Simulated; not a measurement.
**CH2Mg (triplet): B97M-V, PBE0 over a scan of the distance C1–Mg2, 6-31G**

How well do these functionals follow the top wave-function level for CH2Mg (triplet) over a scan of the distance C1–Mg2?

The runs use an electronic-structure code, Gaussian basis; 6-31G, all electrons in the functionals.

Plan: B97M-V, PBE0, at 1.629 Å; 1.822 Å; 2.007 Å; 2.212 Å; 2.414 Å; 2.753 Å; 3.215 Å; 3.747 Å; 4.481 Å; 5.400 Å; 6.907 Å.

32 further runs of the same task are left out: 16 for a known fault of the program, 13 that didn't finish, 3 set aside as unsound or not needed. Runs told in other sessions of the task aren't counted.

**1. The system**

The geometry derives from a PBE0/def2-TZVP stationary point (not a proven minimum). One bond is set to the value named and the two fragments are kept rigid.

4 atoms, charge 0, spin multiplicity 3.

Atoms are counted from 1 here; the program's logs count them from 0.

Bond lengths: C1–Mg2 2.007 Å, C1–H3 1.089 Å, Mg2–H4 1.696 Å. Angles: Mg2–C1–H3 180.0°, C1–Mg2–H4 180.0°.

No dispersion term is added; B97M-V holds VV10 nonlocal correlation.

The geometry shown and the zero of energy belong to the point 2.007 Å. The yardstick, FCI, and other wave-function levels (R restricted, U unrestricted, valence and pair active spaces) come from earlier runs.

**2. B97M-V, 1.629 Å**

Contents of in.yaml:

```yaml
crystal:
  periodic: [false, false, false]
  atoms:
    - {symbol: C, position_ang: [0.000000, 0.000000, 0.966414]}
    - {symbol: Mg, position_ang: [0.000000, 0.000000, -0.662585]}
    - {symbol: H, position_ang: [0.000000, 0.000000, 2.055199]}
    - {symbol: H, position_ang: [0.000000, 0.000000, -2.359028]}
basis:
  gaussian: {orbitals: 6-31G}
magnetization: {spin_polarized: true, initial_magnetization: 2}
hamiltonian: {xc: {name: B97M-V}}
```

Launch:

```console
$ dft run in.yaml --threads 1 --pin off --events-out ev --progress --plain --max-ram 2393MiB
```

The program printed, shortened:

```text
Functional definition: B97M-V
  name "B97M-V"
  cite "Mardirossian & Head-Gordon, J. Chem. Phys. 142, 074111 (2015) doi:10.1063/1.4907719"
  cite "Becke, J. Chem. Phys. 107, 8554 (1997) doi:10.1063/1.475007"
  cite "Vydrov & Van Voorhis, J. Chem. Phys. 133, 244103 (2010) doi:10.1063/1.3521275"
  # Of w^i u^j: cxij and so on, Table III.
[...]
  gx(w, u) = cx00 + cx01*u + cx02*u^2 + (cx10 + cx11*u)*w
  gss(w, u) = css00 + css02*u^2 + css10*w + (css32*w^3 + css42*w^4)*u^2
  gos(w, u) = cos00 + cos01*u + cos03*u^3 + cos10*w + cos32*w^3*u^2
[...]
      + integral(e_c_pw_mod_opposite_spin*gos(b97_w_opposite, b97_u_opposite)) + vv10(b, c)
323 factors; integrals over basis functions are off by at most 2.4e-4 eV
[...]
mean field -6506.41479604 eV, -239.1063335480 hartree, gradient 2.1e-5 eV, S^2 2.008667; 0 other end points of the search recorded, 0 dependent functions left out
reference -6506.41486354 eV, -239.1063360288 hartree; 11, 9 occupied and 15, 17 virtual orbitals, 323 factors
Total energy: -6506.41486354 eV, -239.1063360288 hartree
```

Wall time 3.6 s (1 thread of Arm Neoverse V1, shared host).

From the report: ⟨S²⟩ of the determinant 2.009 (pure triplet: 2.00).

**3. B97M-V, 1.822 Å**

Contents of in.yaml:

```yaml
crystal:
  periodic: [false, false, false]
  atoms:
    - {symbol: C, position_ang: [0.000000, 0.000000, 1.062915]}
    - {symbol: Mg, position_ang: [0.000000, 0.000000, -0.759086]}
    - {symbol: H, position_ang: [0.000000, 0.000000, 2.151699]}
    - {symbol: H, position_ang: [0.000000, 0.000000, -2.455528]}
basis:
  gaussian: {orbitals: 6-31G}
magnetization: {spin_polarized: true, initial_magnetization: 2}
hamiltonian: {xc: {name: B97M-V}}
```

Same command.

The program printed, shortened:

```text
Functional definition: B97M-V
  name "B97M-V"
  cite "Mardirossian & Head-Gordon, J. Chem. Phys. 142, 074111 (2015) doi:10.1063/1.4907719"
  cite "Becke, J. Chem. Phys. 107, 8554 (1997) doi:10.1063/1.475007"
  cite "Vydrov & Van Voorhis, J. Chem. Phys. 133, 244103 (2010) doi:10.1063/1.3521275"
  # Of w^i u^j: cxij and so on, Table III.
[...]
  gx(w, u) = cx00 + cx01*u + cx02*u^2 + (cx10 + cx11*u)*w
[...]
      + integral(e_c_pw_mod_opposite_spin*gos(b97_w_opposite, b97_u_opposite)) + vv10(b, c)
323 factors; integrals over basis functions are off by at most 2.6e-4 eV
[...]
mean field -6507.80816232 eV, -239.1575388144 hartree, gradient 8.8e-5 eV, S^2 2.010153; 0 other end points of the search recorded, 0 dependent functions left out
reference -6507.80823035 eV, -239.1575413147 hartree; 11, 9 occupied and 15, 17 virtual orbitals, 323 factors
Total energy: -6507.80823035 eV, -239.1575413147 hartree
```

Wall time 3.2 s (1 thread of Arm Neoverse V1, shared host).

From the report: ⟨S²⟩ of the determinant 2.010 (pure triplet: 2.00).

**4. B97M-V, 2.007 Å**

Contents of in.yaml:

```yaml
crystal:
  periodic: [false, false, false]
  atoms:
    - {symbol: C, position_ang: [0.000000, 0.000000, 1.155397]}
    - {symbol: Mg, position_ang: [0.000000, 0.000000, -0.851568]}
    - {symbol: H, position_ang: [0.000000, 0.000000, 2.244181]}
    - {symbol: H, position_ang: [0.000000, 0.000000, -2.548010]}
basis:
  gaussian: {orbitals: 6-31G}
magnetization: {spin_polarized: true, initial_magnetization: 2}
hamiltonian: {xc: {name: B97M-V}}
```

The command is unchanged.

The program printed, shortened:

```text
Functional definition: B97M-V
  name "B97M-V"
  cite "Mardirossian & Head-Gordon, J. Chem. Phys. 142, 074111 (2015) doi:10.1063/1.4907719"
  cite "Becke, J. Chem. Phys. 107, 8554 (1997) doi:10.1063/1.475007"
  cite "Vydrov & Van Voorhis, J. Chem. Phys. 133, 244103 (2010) doi:10.1063/1.3521275"
  # Of w^i u^j: cxij and so on, Table III.
[...]
  gx(w, u) = cx00 + cx01*u + cx02*u^2 + (cx10 + cx11*u)*w
[...]
      + integral(e_c_pw_mod_opposite_spin*gos(b97_w_opposite, b97_u_opposite)) + vv10(b, c)
323 factors; integrals over basis functions are off by at most 2.6e-4 eV
[...]
mean field -6508.12221935 eV, -239.1690801974 hartree, gradient 2.5e-5 eV, S^2 2.012568; 0 other end points of the search recorded, 0 dependent functions left out
reference -6508.12228714 eV, -239.1690826886 hartree; 11, 9 occupied and 15, 17 virtual orbitals, 323 factors
Total energy: -6508.12228714 eV, -239.1690826886 hartree
```

It took 3.6 s on 1 thread of Arm Neoverse V1, shared host.

From the report: ⟨S²⟩ of the determinant 2.013 (pure triplet: 2.00).

**5. B97M-V, 2.212 Å**

Contents of in.yaml:

```yaml
crystal:
  periodic: [false, false, false]
  atoms:
    - {symbol: C, position_ang: [0.000000, 0.000000, 1.257914]}
    - {symbol: Mg, position_ang: [0.000000, 0.000000, -0.954085]}
    - {symbol: H, position_ang: [0.000000, 0.000000, 2.346699]}
    - {symbol: H, position_ang: [0.000000, 0.000000, -2.650528]}
basis:
  gaussian: {orbitals: 6-31G}
magnetization: {spin_polarized: true, initial_magnetization: 2}
hamiltonian: {xc: {name: B97M-V}}
```

Same command.

The program printed, shortened:

```text
Functional definition: B97M-V
  name "B97M-V"
  cite "Mardirossian & Head-Gordon, J. Chem. Phys. 142, 074111 (2015) doi:10.1063/1.4907719"
  cite "Becke, J. Chem. Phys. 107, 8554 (1997) doi:10.1063/1.475007"
  cite "Vydrov & Van Voorhis, J. Chem. Phys. 133, 244103 (2010) doi:10.1063/1.3521275"
  # Of w^i u^j: cxij and so on, Table III.
[...]
  gx(w, u) = cx00 + cx01*u + cx02*u^2 + (cx10 + cx11*u)*w
[...]
      + integral(e_c_pw_mod_opposite_spin*gos(b97_w_opposite, b97_u_opposite)) + vv10(b, c)
323 factors; integrals over basis functions are off by at most 2.6e-4 eV
[...]
mean field -6507.91717399 eV, -239.1615449196 hartree, gradient 7.5e-5 eV, S^2 2.017495; 0 other end points of the search recorded, 0 dependent functions left out
reference -6507.91724100 eV, -239.1615473820 hartree; 11, 9 occupied and 15, 17 virtual orbitals, 323 factors
Total energy: -6507.91724100 eV, -239.1615473820 hartree
```

Run time: 3.6 s. Hardware: 1 thread of Arm Neoverse V1, shared host.

From the report: ⟨S²⟩ of the determinant 2.017 (pure triplet: 2.00).

From 2.007 Å: +0.205 eV.

**6. B97M-V, 2.414 Å**

Contents of in.yaml:

```yaml
crystal:
  periodic: [false, false, false]
  atoms:
    - {symbol: C, position_ang: [0.000000, 0.000000, 1.358914]}
    - {symbol: Mg, position_ang: [0.000000, 0.000000, -1.055086]}
    - {symbol: H, position_ang: [0.000000, 0.000000, 2.447699]}
    - {symbol: H, position_ang: [0.000000, 0.000000, -2.751528]}
basis:
  gaussian: {orbitals: 6-31G}
magnetization: {spin_polarized: true, initial_magnetization: 2}
hamiltonian: {xc: {name: B97M-V}}
```

Launched as before.

The program printed, shortened:

```text
Functional definition: B97M-V
  name "B97M-V"
  cite "Mardirossian & Head-Gordon, J. Chem. Phys. 142, 074111 (2015) doi:10.1063/1.4907719"
  cite "Becke, J. Chem. Phys. 107, 8554 (1997) doi:10.1063/1.475007"
  cite "Vydrov & Van Voorhis, J. Chem. Phys. 133, 244103 (2010) doi:10.1063/1.3521275"
  # Of w^i u^j: cxij and so on, Table III.
[...]
  gx(w, u) = cx00 + cx01*u + cx02*u^2 + (cx10 + cx11*u)*w
[...]
      + integral(e_c_pw_mod_opposite_spin*gos(b97_w_opposite, b97_u_opposite)) + vv10(b, c)
323 factors; integrals over basis functions are off by at most 2.7e-4 eV
[...]
mean field -6507.46443697 eV, -239.1449071408 hartree, gradient 6.2e-5 eV, S^2 2.026467; 0 other end points of the search recorded, 0 dependent functions left out
reference -6507.46450317 eV, -239.1449095737 hartree; 11, 9 occupied and 15, 17 virtual orbitals, 323 factors
Total energy: -6507.46450317 eV, -239.1449095737 hartree
```

Run time: 3.7 s. Hardware: 1 thread of Arm Neoverse V1, shared host.

From the report: ⟨S²⟩ of the determinant 2.026 (pure triplet: 2.00).

From 2.007 Å: +0.658 eV.

**7. B97M-V, 2.753 Å**

Contents of in.yaml:

```yaml
crystal:
  periodic: [false, false, false]
  atoms:
    - {symbol: C, position_ang: [0.000000, 0.000000, -1.528414]}
    - {symbol: Mg, position_ang: [0.000000, 0.000000, 1.224585]}
    - {symbol: H, position_ang: [0.000000, 0.000000, -2.617198]}
    - {symbol: H, position_ang: [0.000000, 0.000000, 2.921027]}
basis:
  gaussian: {orbitals: 6-31G}
magnetization: {spin_polarized: true, initial_magnetization: 2}
hamiltonian: {xc: {name: B97M-V}}
```

Launched as before.

The program printed, shortened:

```text
Functional definition: B97M-V
  name "B97M-V"
  cite "Mardirossian & Head-Gordon, J. Chem. Phys. 142, 074111 (2015) doi:10.1063/1.4907719"
  cite "Becke, J. Chem. Phys. 107, 8554 (1997) doi:10.1063/1.475007"
  cite "Vydrov & Van Voorhis, J. Chem. Phys. 133, 244103 (2010) doi:10.1063/1.3521275"
  # Of w^i u^j: cxij and so on, Table III.
[...]
  gx(w, u) = cx00 + cx01*u + cx02*u^2 + (cx10 + cx11*u)*w
[...]
      + integral(e_c_pw_mod_opposite_spin*gos(b97_w_opposite, b97_u_opposite)) + vv10(b, c)
323 factors; integrals over basis functions are off by at most 3.0e-4 eV
[...]
mean field -6506.55329508 eV, -239.1114232941 hartree, gradient 4.2e-5 eV, S^2 2.054881; 3 other end points of the search recorded, 0 dependent functions left out
reference -6506.55336048 eV, -239.1114256975 hartree; 11, 9 occupied and 15, 17 virtual orbitals, 323 factors
Total energy: -6506.55336048 eV, -239.1114256975 hartree
```

Wall time 7 s (1 thread of Arm Neoverse V1, shared host).

From the report: ⟨S²⟩ of the determinant 2.055 (pure triplet: 2.00).

From 2.007 Å: +1.569 eV.

**8. B97M-V, 3.215 Å**

Contents of in.yaml:

```yaml
crystal:
  periodic: [false, false, false]
  atoms:
    - {symbol: C, position_ang: [0.000000, 0.000000, 1.759414]}
    - {symbol: Mg, position_ang: [0.000000, 0.000000, -1.455585]}
    - {symbol: H, position_ang: [0.000000, 0.000000, 2.848198]}
    - {symbol: H, position_ang: [0.000000, 0.000000, -3.152027]}
basis:
  gaussian: {orbitals: 6-31G}
magnetization: {spin_polarized: true, initial_magnetization: 2}
hamiltonian: {xc: {name: B97M-V}}
```

Same command.

The program printed, shortened:

```text
Functional definition: B97M-V
  name "B97M-V"
  cite "Mardirossian & Head-Gordon, J. Chem. Phys. 142, 074111 (2015) doi:10.1063/1.4907719"
  cite "Becke, J. Chem. Phys. 107, 8554 (1997) doi:10.1063/1.475007"
  cite "Vydrov & Van Voorhis, J. Chem. Phys. 133, 244103 (2010) doi:10.1063/1.3521275"
  # Of w^i u^j: cxij and so on, Table III.
[...]
  gx(w, u) = cx00 + cx01*u + cx02*u^2 + (cx10 + cx11*u)*w
[...]
      + integral(e_c_pw_mod_opposite_spin*gos(b97_w_opposite, b97_u_opposite)) + vv10(b, c)
323 factors; integrals over basis functions are off by at most 3.0e-4 eV
[...]
mean field -6505.43136536 eV, -239.0701931372 hartree, gradient 2.1e-5 eV, S^2 2.161495; 6 other end points of the search recorded, 0 dependent functions left out
reference -6505.43143190 eV, -239.0701955826 hartree; 11, 9 occupied and 15, 17 virtual orbitals, 323 factors
Total energy: -6505.43143190 eV, -239.0701955826 hartree
```

It took 8.5 s on 1 thread of Arm Neoverse V1, shared host.

From the report: ⟨S²⟩ of the determinant 2.161 (pure triplet: 2.00).

From 2.007 Å: +2.691 eV.

**9. B97M-V, 3.747 Å**

Contents of in.yaml:

```yaml
crystal:
  periodic: [false, false, false]
  atoms:
    - {symbol: C, position_ang: [0.000000, 0.000000, 2.025415]}
    - {symbol: Mg, position_ang: [0.000000, 0.000000, -1.721586]}
    - {symbol: H, position_ang: [0.000000, 0.000000, 3.114199]}
    - {symbol: H, position_ang: [0.000000, 0.000000, -3.418028]}
basis:
  gaussian: {orbitals: 6-31G}
magnetization: {spin_polarized: true, initial_magnetization: 2}
hamiltonian: {xc: {name: B97M-V}}
```

Launched as before.

The program printed, shortened:

```text
Functional definition: B97M-V
  name "B97M-V"
  cite "Mardirossian & Head-Gordon, J. Chem. Phys. 142, 074111 (2015) doi:10.1063/1.4907719"
  cite "Becke, J. Chem. Phys. 107, 8554 (1997) doi:10.1063/1.475007"
  cite "Vydrov & Van Voorhis, J. Chem. Phys. 133, 244103 (2010) doi:10.1063/1.3521275"
  # Of w^i u^j: cxij and so on, Table III.
[...]
  gx(w, u) = cx00 + cx01*u + cx02*u^2 + (cx10 + cx11*u)*w
[...]
      + integral(e_c_pw_mod_opposite_spin*gos(b97_w_opposite, b97_u_opposite)) + vv10(b, c)
323 factors; integrals over basis functions are off by at most 3.1e-4 eV
[...]
mean field -6504.61421583 eV, -239.0401634458 hartree, gradient 3.7e-6 eV, S^2 2.018576; 8 other end points of the search recorded, 0 dependent functions left out
reference -6504.61428442 eV, -239.0401659667 hartree; 11, 9 occupied and 15, 17 virtual orbitals, 323 factors
Total energy: -6504.61428442 eV, -239.0401659667 hartree
```

Run time: 15 s. Hardware: 1 thread of Arm Neoverse V1, shared host.

From the report: ⟨S²⟩ of the determinant 2.019 (pure triplet: 2.00).

From 2.007 Å: +3.508 eV.

**10. B97M-V, 4.481 Å**

Contents of in.yaml:

```yaml
crystal:
  periodic: [false, false, false]
  atoms:
    - {symbol: C, position_ang: [0.000000, 0.000000, 2.392414]}
    - {symbol: Mg, position_ang: [0.000000, 0.000000, -2.088585]}
    - {symbol: H, position_ang: [0.000000, 0.000000, 3.481198]}
    - {symbol: H, position_ang: [0.000000, 0.000000, -3.785028]}
basis:
  gaussian: {orbitals: 6-31G}
magnetization: {spin_polarized: true, initial_magnetization: 2}
hamiltonian: {xc: {name: B97M-V}}
```

Same command.

The program printed, shortened:

```text
Functional definition: B97M-V
  name "B97M-V"
  cite "Mardirossian & Head-Gordon, J. Chem. Phys. 142, 074111 (2015) doi:10.1063/1.4907719"
  cite "Becke, J. Chem. Phys. 107, 8554 (1997) doi:10.1063/1.475007"
  cite "Vydrov & Van Voorhis, J. Chem. Phys. 133, 244103 (2010) doi:10.1063/1.3521275"
  # Of w^i u^j: cxij and so on, Table III.
[...]
  gx(w, u) = cx00 + cx01*u + cx02*u^2 + (cx10 + cx11*u)*w
[...]
      + integral(e_c_pw_mod_opposite_spin*gos(b97_w_opposite, b97_u_opposite)) + vv10(b, c)
323 factors; integrals over basis functions are off by at most 3.2e-4 eV
[...]
mean field -6504.39072026 eV, -239.0319501352 hartree, gradient 4.3e-6 eV, S^2 2.026152; 9 other end points of the search recorded, 0 dependent functions left out
reference -6504.39078943 eV, -239.0319526770 hartree; 11, 9 occupied and 15, 17 virtual orbitals, 323 factors
Total energy: -6504.39078943 eV, -239.0319526770 hartree
```

It took 20 s on 1 thread of Arm Neoverse V1, shared host.

From the report: ⟨S²⟩ of the determinant 2.026 (pure triplet: 2.00).

From 2.007 Å: +3.731 eV.

(Continued in part 2 of 3.)
